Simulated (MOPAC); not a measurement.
**Na2 (SMILES [Na][Na]) at MNDO**

Wanted: a structure relaxation of Na2. 

Program for the calculation: MOPAC 23.2.5.

27 further runs of the same task are left out: 1 that didn't finish, 26 set aside as unsound or not needed.

**The experiment to reproduce.**

NIST-JANAF tables quotes, for the gas at 298.15 K: heat of formation 34 kcal/mol.

The results are compared with them further down.

## 1. The structure to begin with

Na2: 2 atoms, total charge 0, spin state singlet. SMILES: `[Na][Na]`. All atoms were displaced at random from a relaxed shape. The run starts from this shape.

Bond lengths: Na1–Na2 2.723 Å.

## 2. A structure relaxation at MNDO

job.mop

```
MNDO DISP MULLIK GNORM=0.02 CYCLES=300 EF GRADIENTS AUX(PRECISION=6) T=10M THREADS=1
Na2 charge 0

Na -0.011419 1 -0.001894 1 0.013526 1
Na 0.007158 1 0.002487 1 2.736057 1
```

Launch:

```
$ mopac job.mop
```

job.out:

```text
MOPAC v23.2.5
MNDO CALCULATION RESULTS
[...]
 *  GNORM      - EXIT WHEN GRADIENT NORM DROPS BELOW 0.020
[...]
           Empirical Formula: Na2  =     2 atoms
      MOLECULAR POINT GROUP   :   D*h
[...]
 CYCLE:     1 TIME:   0.008 TIME LEFT: 10.00M  GRAD.:    18.241 HEAT:  62.71475
[...]
 CYCLE:     5 TIME:   0.008 TIME LEFT: 10.00M  GRAD.:     0.005 HEAT:  61.09887
[...]
     SCF FIELD WAS ACHIEVED
[...]
                              SUM =         61.09887 KCAL/MOL = FINAL HEAT OF FORMATION
          TOTAL ENERGY            =         -9.82227 EV
          ELECTRONIC ENERGY       =        -14.64393 EV
          CORE-CORE REPULSION     =          4.82166 EV
          COSMO AREA              =        137.49 SQUARE ANGSTROMS
          COSMO VOLUME            =        139.48 CUBIC ANGSTROMS
          GRADIENT NORM           =          0.00453          =       0.00320 PER ATOM
          IONIZATION POTENTIAL    =          4.302019 EV
          HOMO LUMO ENERGIES (EV) =         -4.302 -0.013
          NO. OF FILLED LEVELS    =          1
          MOLECULAR WEIGHT        =         45.9795         POINT GROUP:  D*h
[...]
                             CARTESIAN COORDINATES
   1   Na       -0.011600241    -0.001979935    -0.122022882
   2   Na        0.007339241     0.002572935     2.871605882
           Empirical Formula: Na2  =     2 atoms
      MOLECULAR POINT GROUP   :   D*h
[...]
              NET ATOMIC CHARGES AND DIPOLE CONTRIBUTIONS
  ATOM NO.   TYPE          CHARGE      No. of ELECS.   s-Pop       p-Pop
    1         Na          -0.000000        1.0000     0.97539     0.02461
    2         Na           0.000000        1.0000     0.97539     0.02461
 DIPOLE           X         Y         Z       TOTAL
 POINT-CHG.     0.000     0.000     0.000     0.000
 HYBRID        -0.000    -0.000    -0.000     0.000
 SUM            0.000     0.000     0.000     0.000
[...]
 * JOB ENDED NORMALLY *
[...]
```

Wall time 0.04 s (1 thread of AMD EPYC 9R45 (Zen 5), shared host).

Steps, from the record of the run:

```tsv
step	energy from the first frame kept (eV)	largest force (eV/Å)
0	0.0000	0.5593
1	-0.0522	0.2614
2	-0.0694	0.0483
3	-0.0701	0.0055
4	-0.0701	0.0001
```

After the run. Bond lengths: Na1–Na2 2.994 Å.

## 3. Summary of results

Level: MNDO.

| quantity | value |
| --- | --- |
| total energy at the end | -0.36096 Eh |
| dipole moment | 0.00 D |
| HOMO energy | -4.30 eV |
| LUMO energy | -0.01 eV |
| HOMO–LUMO gap | 4.29 eV |
| bond length | 2.994 Å |
| heat of formation | 61.1 kcal/mol |

In words: At the final geometry: Bond lengths: Na1–Na2 2.994 Å. The optimisation took 4 steps and changed the energy by -0.070 eV. The measured heat of formation at 298 K is 34.0 kcal/mol (NIST-JANAF tables); the method is off by +27.1 kcal/mol.
